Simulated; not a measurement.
# SiCF (quartet): SPW92, PBE, r2SCAN, PBE0, B3LYP over vertical spin and charge gaps and displaced geometries, cc-pVDZ, part 2 of 3

Gaussian basis; cc-pVDZ, all electrons in the functionals.

### Step 16. r2SCAN, displaced geometry v1

Input file in.yaml:

```yaml
crystal:
  periodic: [false, false, false]
  atoms:
    - {symbol: F, position_ang: [-0.022230, -0.247215, 1.576086]}
    - {symbol: C, position_ang: [-0.023063, 0.524658, 0.532506]}
    - {symbol: Si, position_ang: [0.024901, -0.057141, -1.293866]}
basis:
  gaussian: {orbitals: cc-pVDZ}
magnetization: {spin_polarized: true, initial_magnetization: 3}
hamiltonian: {xc: {name: r2SCAN}}
output: {forces: true}
```

Run with:

```bash
dft run in.yaml --threads 1 --pin off --events-out ev --progress --plain --max-ram 2393MiB
```

The program printed:

```text
Functional definition: r2SCAN
  name "r2SCAN"
  cite "Furness, Kaplan, Ning, Perdew & Sun, J. Phys. Chem. Lett. 11, 8208 (2020) doi:10.1021/acs.jpclett.0c02405"
  cite "Furness, Kaplan, Ning, Perdew & Sun, J. Phys. Chem. Lett. 11, 9248 (2020) doi:10.1021/acs.jpclett.0c03077"
  parent r2scan
  parameter k0 = 0.174
  parameter k1 = 0.065
  parameter a1 = 4.9479
  exchange = r2scan_x(k0 = k0, k1 = k1, a1 = a1)
  correlation = r2scan_c
554 factors; their error is unknown
mean field evaluation 1: about -11622.2057 eV, gradient 1.4e1 eV
mean field evaluation 2: about -11618.9208 eV, gradient 2.5e1 eV
mean field evaluation 4: about -11623.5074 eV, gradient 1.8e0 eV
mean field evaluation 8: about -11623.5354 eV, gradient 6.4e-2 eV
mean field evaluation 16: about -11623.5152 eV, gradient 1.1e-4 eV
mean field evaluation 32: about -11622.5494 eV, gradient 7.2e-1 eV
mean field -11623.51517569 eV, -427.1563040051 hartree, gradient 3.3e-5 eV, S^2 3.762167; 4 other end points of the search recorded, 0 dependent functions left out
the calculation of the forces begins
reference -11623.51518357 eV, -427.1563042945 hartree; 16, 13 occupied and 30, 33 virtual orbitals, 554 factors
Total energy: -11623.51518357 eV, -427.1563042945 hartree
Atom 0 at    -0.022230    -0.247215     1.576086 Å, force     0.007222    -0.572655     0.409696 eV/Å
Atom 1 at    -0.023063     0.524658     0.532506 Å, force    -0.010893     0.723461    -0.419929 eV/Å
Atom 2 at     0.024901    -0.057141    -1.293866 Å, force     0.003671    -0.150805     0.010233 eV/Å
Dipole moment:    -0.001629     0.015307     0.068316 e Å
```

It took 6.5 s on 1 thread of Arm Neoverse V1, shared host.

From the report: ⟨S²⟩ of the determinant 3.762 (pure quartet: 3.75).

From charge 0, quartet: +0.006 eV.

### Step 17. r2SCAN, displaced geometry v2

Input file in.yaml:

```yaml
crystal:
  periodic: [false, false, false]
  atoms:
    - {symbol: F, position_ang: [0.075454, -0.220252, 1.544287]}
    - {symbol: C, position_ang: [-0.089420, 0.576138, 0.523454]}
    - {symbol: Si, position_ang: [-0.012800, -0.097395, -1.268485]}
basis:
  gaussian: {orbitals: cc-pVDZ}
magnetization: {spin_polarized: true, initial_magnetization: 3}
hamiltonian: {xc: {name: r2SCAN}}
output: {forces: true}
```

Same command.

The program printed:

```text
Functional definition: r2SCAN
  name "r2SCAN"
  cite "Furness, Kaplan, Ning, Perdew & Sun, J. Phys. Chem. Lett. 11, 8208 (2020) doi:10.1021/acs.jpclett.0c02405"
  cite "Furness, Kaplan, Ning, Perdew & Sun, J. Phys. Chem. Lett. 11, 9248 (2020) doi:10.1021/acs.jpclett.0c03077"
  parent r2scan
  parameter k0 = 0.174
  parameter k1 = 0.065
  parameter a1 = 4.9479
  exchange = r2scan_x(k0 = k0, k1 = k1, a1 = a1)
  correlation = r2scan_c
554 factors; their error is unknown
mean field evaluation 1: about -11622.2124 eV, gradient 1.4e1 eV
mean field evaluation 2: about -11618.6453 eV, gradient 2.6e1 eV
mean field evaluation 4: about -11623.5229 eV, gradient 1.8e0 eV
mean field evaluation 8: about -11623.5513 eV, gradient 6.6e-2 eV
mean field evaluation 16: about -11623.5311 eV, gradient 1.4e-4 eV
mean field evaluation 32: about -11622.1177 eV, gradient 5.2e0 eV
mean field -11623.53112274 eV, -427.1568900483 hartree, gradient 3.0e-5 eV, S^2 3.761346; 5 other end points of the search recorded, 0 dependent functions left out
the calculation of the forces begins
reference -11623.53113065 eV, -427.1568903391 hartree; 16, 13 occupied and 30, 33 virtual orbitals, 554 factors
Total energy: -11623.53113065 eV, -427.1568903391 hartree
Atom 0 at     0.075454    -0.220252     1.544287 Å, force     0.060242    -0.288626     0.390607 eV/Å
Atom 1 at    -0.089420     0.576138     0.523454 Å, force    -0.061780     0.307222    -0.316731 eV/Å
Atom 2 at    -0.012800    -0.097395    -1.268485 Å, force     0.001538    -0.018596    -0.073876 eV/Å
Dipole moment:    -0.001478     0.014905     0.048862 e Å
```

It took 7 s on 1 thread of Arm Neoverse V1, shared host.

From the report: ⟨S²⟩ of the determinant 3.761 (pure quartet: 3.75).

From charge 0, quartet: -0.010 eV.

### Step 18. PBE0, charge 0, quartet

Input file in.yaml:

```yaml
crystal:
  periodic: [false, false, false]
  atoms:
    - {symbol: F, position_ang: [0.000000, -0.229980, 1.548266]}
    - {symbol: C, position_ang: [0.000000, 0.558036, 0.515839]}
    - {symbol: Si, position_ang: [0.000000, -0.083073, -1.267920]}
basis:
  gaussian: {orbitals: cc-pVDZ}
magnetization: {spin_polarized: true, initial_magnetization: 3}
hamiltonian: {xc: {name: PBE0}}
output: {forces: true, orbitals: {seedname: orbitals}}
```

Same command.

The program printed:

```text
Functional definition: PBE0
  name "PBE0"
  cite "Adamo & Barone, J. Chem. Phys. 110, 6158 (1999) doi:10.1063/1.478522"
  cite "Perdew, Burke & Ernzerhof, Phys. Rev. Lett. 77, 3865 (1996) doi:10.1103/PhysRevLett.77.3865"
  parent pbe
  parameter a = 0.25
  parameter kappa = 0.804
  parameter beta = 0.06672455060314922
  exchange = (1 - a)*pbe_x(kappa = kappa, mu = beta*pi^2/3) + a*exact_x
  correlation = pbe_c(beta = beta)
446 factors; integrals over basis functions are off by at most 1.0e-3 eV
mean field evaluation 1: about -11617.7544 eV, gradient 1.1e1 eV
mean field evaluation 2: about -11617.2671 eV, gradient 1.4e1 eV
mean field evaluation 4: about -11618.6829 eV, gradient 1.0e0 eV
mean field evaluation 8: about -11618.7811 eV, gradient 7.8e-2 eV
mean field evaluation 16: about -11618.7812 eV, gradient 9.9e-5 eV
mean field -11618.78124143 eV, -426.9823351296 hartree, gradient 3.1e-5 eV, S^2 3.757260; 1 other end points of the search recorded, 0 dependent functions left out
the calculation of the forces begins
reference -11618.78125922 eV, -426.9823357835 hartree; 16, 13 occupied and 30, 33 virtual orbitals, 446 factors
Total energy: -11618.78125922 eV, -426.9823357835 hartree
Atom 0 at     0.000000    -0.229980     1.548266 Å, force    -0.000000    -0.212096     0.202090 eV/Å
Atom 1 at     0.000000     0.558036     0.515839 Å, force     0.000000     0.342756     0.068282 eV/Å
Atom 2 at     0.000000    -0.083073    -1.267920 Å, force    -0.000000    -0.130659    -0.270372 eV/Å
Dipole moment:     0.000000     0.011788     0.030632 e Å
```

Run time: 1.8 s. Hardware: 1 thread of Arm Neoverse V1, shared host.

From the report: ⟨S²⟩ of the determinant 3.757 (pure quartet: 3.75).

### Step 19. PBE0, charge 0, doublet

in.yaml, as its differences from that of step 18:

```diff
@@ -8,3 +8,3 @@
   gaussian: {orbitals: cc-pVDZ}
-magnetization: {spin_polarized: true, initial_magnetization: 3}
+magnetization: {spin_polarized: true, initial_magnetization: 1}
 hamiltonian: {xc: {name: PBE0}}
```

Same command.

The program printed:

```text
Functional definition: PBE0
  name "PBE0"
  cite "Adamo & Barone, J. Chem. Phys. 110, 6158 (1999) doi:10.1063/1.478522"
  cite "Perdew, Burke & Ernzerhof, Phys. Rev. Lett. 77, 3865 (1996) doi:10.1103/PhysRevLett.77.3865"
  parent pbe
  parameter a = 0.25
  parameter kappa = 0.804
  parameter beta = 0.06672455060314922
  exchange = (1 - a)*pbe_x(kappa = kappa, mu = beta*pi^2/3) + a*exact_x
  correlation = pbe_c(beta = beta)
446 factors; integrals over basis functions are off by at most 1.0e-3 eV
mean field evaluation 1: about -11616.3826 eV, gradient 2.0e1 eV
mean field evaluation 2: about -11599.2818 eV, gradient 4.9e1 eV
mean field evaluation 4: about -11619.0791 eV, gradient 1.8e0 eV
mean field evaluation 8: about -11619.1982 eV, gradient 4.4e-1 eV
mean field evaluation 16: about -11619.2242 eV, gradient 4.6e-2 eV
mean field evaluation 32: about -11619.2242 eV, gradient 1.5e-5 eV
mean field -11619.22419597 eV, -426.9986134090 hartree, gradient 5.2e-6 eV, S^2 0.896621; 4 other end points of the search recorded, 0 dependent functions left out
the calculation of the forces begins
reference -11619.22421277 eV, -426.9986140261 hartree; 15, 14 occupied and 31, 32 virtual orbitals, 446 factors
Total energy: -11619.22421277 eV, -426.9986140261 hartree
Atom 0 at     0.000000    -0.229980     1.548266 Å, force     0.000000     0.209652     1.006174 eV/Å
Atom 1 at     0.000000     0.558036     0.515839 Å, force    -0.000000    -1.509892    -3.049481 eV/Å
Atom 2 at     0.000000    -0.083073    -1.267920 Å, force     0.000000     1.300240     2.043307 eV/Å
Dipole moment:    -0.000000    -0.101158    -0.162369 e Å
```

It took 4.1 s on 1 thread of Arm Neoverse V1, shared host.

From the report: ⟨S²⟩ of the determinant 0.897 (pure doublet: 0.75).

From charge 0, quartet: -0.443 eV.

### Step 20. PBE0, charge 0, sextet

in.yaml, as its differences from that of step 19:

```diff
@@ -8,3 +8,3 @@
   gaussian: {orbitals: cc-pVDZ}
-magnetization: {spin_polarized: true, initial_magnetization: 1}
+magnetization: {spin_polarized: true, initial_magnetization: 5}
 hamiltonian: {xc: {name: PBE0}}
```

The command is unchanged.

The program printed:

```text
Functional definition: PBE0
  name "PBE0"
  cite "Adamo & Barone, J. Chem. Phys. 110, 6158 (1999) doi:10.1063/1.478522"
  cite "Perdew, Burke & Ernzerhof, Phys. Rev. Lett. 77, 3865 (1996) doi:10.1103/PhysRevLett.77.3865"
  parent pbe
  parameter a = 0.25
  parameter kappa = 0.804
  parameter beta = 0.06672455060314922
  exchange = (1 - a)*pbe_x(kappa = kappa, mu = beta*pi^2/3) + a*exact_x
  correlation = pbe_c(beta = beta)
446 factors; integrals over basis functions are off by at most 1.0e-3 eV
mean field evaluation 1: about -11613.3611 eV, gradient 1.4e1 eV
mean field evaluation 2: about -11613.2461 eV, gradient 2.0e1 eV
mean field evaluation 4: about -11615.0805 eV, gradient 1.9e0 eV
mean field evaluation 8: about -11615.2051 eV, gradient 1.3e-1 eV
mean field evaluation 16: about -11615.2053 eV, gradient 3.3e-5 eV
mean field -11615.20525917 eV, -426.8509202057 hartree, gradient 3.4e-5 eV, S^2 8.754233; 0 other end points of the search recorded, 0 dependent functions left out
the calculation of the forces begins
reference -11615.20527723 eV, -426.8509208693 hartree; 17, 12 occupied and 29, 34 virtual orbitals, 446 factors
Total energy: -11615.20527723 eV, -426.8509208693 hartree
Atom 0 at     0.000000    -0.229980     1.548266 Å, force     0.000000    -0.600930     0.770901 eV/Å
Atom 1 at     0.000000     0.558036     0.515839 Å, force    -0.000000     0.783139    -0.284108 eV/Å
Atom 2 at     0.000000    -0.083073    -1.267920 Å, force    -0.000000    -0.182209    -0.486793 eV/Å
Dipole moment:     0.000000    -0.024474    -0.160058 e Å
```

It took 1.7 s on 1 thread of Arm Neoverse V1, shared host.

From the report: ⟨S²⟩ of the determinant 8.754 (pure sextet: 8.75).

From charge 0, quartet: +3.576 eV.

Orbitals, density, ELF and potential are computed afterwards from the orbital file.

Frontier orbitals at PBE0/cc-pVDZ (alpha spin), with the share of their density that lies nearest to each atom:

```
orbital  energy (eV)                    lies on
   HOMO        -4.82  Si3 61 %; C2 33 %; F1 6 %
   LUMO         0.62          Si3 71 %; C2 24 %
```

ELF in a plane through or near 3 of the atoms.

Ten even steps from '0' (0.00) to '9' (0.90):
```
0000000000000000000000000000
0000000111110000000000000000
0000001334321000000000000000
0000023677653100000000000000
0000135788763100011000000000
0000136898863000244310000000
0000146888764101577640000000
0000235312454103799862000000
0001232587247534853884100000
0001342758459855852995100000
0012464376269723788984100000
0013577211489354466763000000
0013689987667634642110000000
0013578986435789852000000000
0012467764213689862000000000
0001345542001467753100000000
0000123320000245542000000000
0000000000000001100000000000
0000000000000000000000000000
0000000000000000000000000000
```
The map spans 8.3 Å across and 6.2 Å up, centred on the molecule. Atoms in the plane (x, y in Å): F1 (1.3, 0.3), C2 (0.2, -0.5), Si3 (-1.5, 0.2).

On the surface of density 0.002 e/bohr³ the electrostatic potential runs from -0.29 V near F1 to 1.74 V near Si3.

The spin density lies nearest to Si3 56 %; C2 38 %; F1 6 %.

### Step 21. PBE0, charge 1, triplet

in.yaml, as its differences from that of step 20:

```diff
@@ -8,4 +8,5 @@
   gaussian: {orbitals: cc-pVDZ}
-magnetization: {spin_polarized: true, initial_magnetization: 5}
+total_charge: 1
+magnetization: {spin_polarized: true, initial_magnetization: 2}
 hamiltonian: {xc: {name: PBE0}}
-output: {forces: true, orbitals: {seedname: orbitals}}
+output: {orbitals: {seedname: orbitals}}
```

The command is unchanged.

The program printed, shortened:

```text
Functional definition: PBE0
  name "PBE0"
  cite "Adamo & Barone, J. Chem. Phys. 110, 6158 (1999) doi:10.1063/1.478522"
  cite "Perdew, Burke & Ernzerhof, Phys. Rev. Lett. 77, 3865 (1996) doi:10.1103/PhysRevLett.77.3865"
  parent pbe
[...]
445 factors; integrals over basis functions are off by at most 1.0e-3 eV
[...]
mean field -11611.09250051 eV, -426.6997791124 hartree, gradient 3.6e-5 eV, S^2 2.038061; 0 other end points of the search recorded, 0 dependent functions left out
reference -11611.09251916 eV, -426.6997797981 hartree; 15, 13 occupied and 31, 33 virtual orbitals, 445 factors
Total energy: -11611.09251916 eV, -426.6997797981 hartree
```

Run time: 1.6 s. Hardware: 1 thread of Arm Neoverse V1, shared host.

From the report: ⟨S²⟩ of the determinant 2.038 (pure triplet: 2.00).

From charge 0, quartet: +7.689 eV.

### Step 22. PBE0, charge 1, quintet

in.yaml, as its differences from that of step 21:

```diff
@@ -9,3 +9,3 @@
 total_charge: 1
-magnetization: {spin_polarized: true, initial_magnetization: 2}
+magnetization: {spin_polarized: true, initial_magnetization: 4}
 hamiltonian: {xc: {name: PBE0}}
```

The command is unchanged.

The program printed, shortened:

```text
Functional definition: PBE0
  name "PBE0"
  cite "Adamo & Barone, J. Chem. Phys. 110, 6158 (1999) doi:10.1063/1.478522"
  cite "Perdew, Burke & Ernzerhof, Phys. Rev. Lett. 77, 3865 (1996) doi:10.1103/PhysRevLett.77.3865"
  parent pbe
[...]
446 factors; integrals over basis functions are off by at most 1.0e-3 eV
[...]
mean field -11607.90648492 eV, -426.5826951993 hartree, gradient 2.7e-5 eV, S^2 6.003780; 1 other end points of the search recorded, 0 dependent functions left out
reference -11607.90650518 eV, -426.5826959439 hartree; 16, 12 occupied and 30, 34 virtual orbitals, 446 factors
Total energy: -11607.90650518 eV, -426.5826959439 hartree
```

Wall time 1.6 s (1 thread of Arm Neoverse V1, shared host).

From the report: ⟨S²⟩ of the determinant 6.004 (pure quintet: 6.00).

From charge 0, quartet: +10.875 eV.

The fields below are evaluated on a grid from the run's orbitals.

Frontier orbitals at PBE0/cc-pVDZ (alpha spin), with the share of their density that lies nearest to each atom:

```
orbital  energy (eV)                     lies on
 HOMO-1       -14.55  C2 47 %; Si3 38 %; F1 15 %
   HOMO       -12.97           Si3 83 %; C2 13 %
   LUMO        -9.78           Si3 62 %; C2 32 %
```

ELF in a plane through or near 3 of the atoms.

Values, 10 rows by 14 columns:
```
0.00 0.00 0.00 0.00 0.02 0.02 0.00 0.00 0.00 0.00 0.00 0.00 0.00 0.00
0.00 0.00 0.02 0.18 0.46 0.39 0.13 0.01 0.00 0.00 0.00 0.00 0.00 0.00
0.00 0.01 0.24 0.81 0.94 0.84 0.35 0.01 0.04 0.11 0.03 0.00 0.00 0.00
0.00 0.03 0.41 0.88 0.90 0.84 0.39 0.02 0.49 0.70 0.34 0.01 0.00 0.00
0.00 0.08 0.48 0.38 0.81 0.22 0.66 0.34 0.74 0.28 0.80 0.12 0.00 0.00
0.01 0.21 0.76 0.61 0.68 0.21 0.90 0.29 0.70 0.80 0.80 0.14 0.00 0.00
0.00 0.26 0.86 0.96 0.83 0.56 0.69 0.36 0.72 0.20 0.10 0.00 0.00 0.00
0.00 0.09 0.60 0.86 0.64 0.16 0.34 0.86 0.85 0.24 0.01 0.00 0.00 0.00
0.00 0.00 0.10 0.35 0.17 0.02 0.06 0.41 0.54 0.21 0.01 0.00 0.00 0.00
0.00 0.00 0.00 0.00 0.00 0.00 0.00 0.01 0.01 0.00 0.00 0.00 0.00 0.00
```
The map spans 8.3 Å across and 6.2 Å up, centred on the molecule. Atoms in the plane (x, y in Å): F1 (1.3, 0.3), C2 (0.2, -0.5), Si3 (-1.5, 0.2).

log10 of the density (e/Å³) in the same plane.

Ten even steps from ' ' (-4.0) to '@' (1.9):
```
          ..................                            
        ......::::::::::......                          
      ....::::::----::::::::....                        
    ..::::------====------::::::::::::::..              
  ....::----============------------------..            
  ..::::--====++++++++====----============::..          
....::----==++++++++++++========++++**++++--::..        
..::::--==++++********++++++++++**####****==--::        
..::----==++++##@@%%##**********##%%%%%%##++--::..      
..::--====++++%%@@@@##**********##%%%%%%##++--::..      
..::--====++++##%%%%##****##############**==--::        
..::----==++++************##%%%%##******++==--..        
..::::--====++++++++++******####****++====--::          
..::::----====++++++++++++********++====--::..          
....::::----============++++++++++====--::..            
  ....::::------------==============----::..            
    ....::::::------------------------::..              
      ......::::::::::::::::::::::::....                
          ............................                  
                                                        
```
The map spans 8.3 Å across and 6.2 Å up, centred on the molecule. Atoms in the plane (x, y in Å): F1 (1.3, 0.3), C2 (0.2, -0.5), Si3 (-1.5, 0.2).

On the surface of density 0.002 e/bohr³ the electrostatic potential runs from 4.24 V near F1 to 8.26 V near Si3.

The spin density lies nearest to Si3 55 %; C2 38 %; F1 7 %.

### Step 23. PBE0, displaced geometry v1

Input file in.yaml:

```yaml
crystal:
  periodic: [false, false, false]
  atoms:
    - {symbol: F, position_ang: [-0.022230, -0.247215, 1.576086]}
    - {symbol: C, position_ang: [-0.023063, 0.524658, 0.532506]}
    - {symbol: Si, position_ang: [0.024901, -0.057141, -1.293866]}
basis:
  gaussian: {orbitals: cc-pVDZ}
magnetization: {spin_polarized: true, initial_magnetization: 3}
hamiltonian: {xc: {name: PBE0}}
output: {forces: true, orbitals: {seedname: orbitals}}
```

Same command.

The program printed:

```text
Functional definition: PBE0
  name "PBE0"
  cite "Adamo & Barone, J. Chem. Phys. 110, 6158 (1999) doi:10.1063/1.478522"
  cite "Perdew, Burke & Ernzerhof, Phys. Rev. Lett. 77, 3865 (1996) doi:10.1103/PhysRevLett.77.3865"
  parent pbe
  parameter a = 0.25
  parameter kappa = 0.804
  parameter beta = 0.06672455060314922
  exchange = (1 - a)*pbe_x(kappa = kappa, mu = beta*pi^2/3) + a*exact_x
  correlation = pbe_c(beta = beta)
446 factors; integrals over basis functions are off by at most 1.0e-3 eV
mean field evaluation 1: about -11617.7731 eV, gradient 1.1e1 eV
mean field evaluation 2: about -11617.3133 eV, gradient 1.4e1 eV
mean field evaluation 4: about -11618.6788 eV, gradient 9.8e-1 eV
mean field evaluation 8: about -11618.7758 eV, gradient 7.8e-2 eV
mean field evaluation 16: about -11618.7759 eV, gradient 9.8e-5 eV
mean field -11618.77589830 eV, -426.9821387735 hartree, gradient 3.0e-5 eV, S^2 3.757481; 1 other end points of the search recorded, 0 dependent functions left out
the calculation of the forces begins
reference -11618.77591595 eV, -426.9821394219 hartree; 16, 13 occupied and 30, 33 virtual orbitals, 446 factors
Total energy: -11618.77591595 eV, -426.9821394219 hartree
Atom 0 at    -0.022230    -0.247215     1.576086 Å, force     0.005897    -0.281852     0.072318 eV/Å
Atom 1 at    -0.023063     0.524658     0.532506 Å, force    -0.006961     0.384769    -0.158865 eV/Å
Atom 2 at     0.024901    -0.057141    -1.293866 Å, force     0.001064    -0.102917     0.086546 eV/Å
Dipole moment:    -0.000700     0.007115     0.028619 e Å
```

Wall time 1.7 s (1 thread of Arm Neoverse V1, shared host).

From the report: ⟨S²⟩ of the determinant 3.757 (pure quartet: 3.75).

From charge 0, quartet: +0.005 eV.

### Step 24. PBE0, displaced geometry v2

Input file in.yaml:

```yaml
crystal:
  periodic: [false, false, false]
  atoms:
    - {symbol: F, position_ang: [0.075454, -0.220252, 1.544287]}
    - {symbol: C, position_ang: [-0.089420, 0.576138, 0.523454]}
    - {symbol: Si, position_ang: [-0.012800, -0.097395, -1.268485]}
basis:
  gaussian: {orbitals: cc-pVDZ}
magnetization: {spin_polarized: true, initial_magnetization: 3}
hamiltonian: {xc: {name: PBE0}}
output: {forces: true, orbitals: {seedname: orbitals}}
```

Launched as before.

The program printed:

```text
Functional definition: PBE0
  name "PBE0"
  cite "Adamo & Barone, J. Chem. Phys. 110, 6158 (1999) doi:10.1063/1.478522"
  cite "Perdew, Burke & Ernzerhof, Phys. Rev. Lett. 77, 3865 (1996) doi:10.1103/PhysRevLett.77.3865"
  parent pbe
  parameter a = 0.25
  parameter kappa = 0.804
  parameter beta = 0.06672455060314922
  exchange = (1 - a)*pbe_x(kappa = kappa, mu = beta*pi^2/3) + a*exact_x
  correlation = pbe_c(beta = beta)
446 factors; integrals over basis functions are off by at most 1.1e-3 eV
mean field evaluation 1: about -11617.7786 eV, gradient 1.1e1 eV
mean field evaluation 2: about -11617.2324 eV, gradient 1.5e1 eV
mean field evaluation 4: about -11618.6883 eV, gradient 1.0e0 eV
mean field evaluation 8: about -11618.7852 eV, gradient 8.0e-2 eV
mean field evaluation 16: about -11618.7854 eV, gradient 1.1e-4 eV
mean field -11618.78536974 eV, -426.9824868424 hartree, gradient 2.9e-5 eV, S^2 3.757004; 0 other end points of the search recorded, 0 dependent functions left out
the calculation of the forces begins
reference -11618.78538765 eV, -426.9824875006 hartree; 16, 13 occupied and 30, 33 virtual orbitals, 446 factors
Total energy: -11618.78538765 eV, -426.9824875006 hartree
Atom 0 at     0.075454    -0.220252     1.544287 Å, force     0.000917     0.002785     0.059561 eV/Å
Atom 1 at    -0.089420     0.576138     0.523454 Å, force     0.003924    -0.029821    -0.056848 eV/Å
Atom 2 at    -0.012800    -0.097395    -1.268485 Å, force    -0.004841     0.027036    -0.002713 eV/Å
Dipole moment:    -0.000901     0.006482     0.010336 e Å
```

Wall time 1.7 s (1 thread of Arm Neoverse V1, shared host).

From the report: ⟨S²⟩ of the determinant 3.757 (pure quartet: 3.75).

From charge 0, quartet: -0.004 eV.

(Continued in part 3 of 3.)
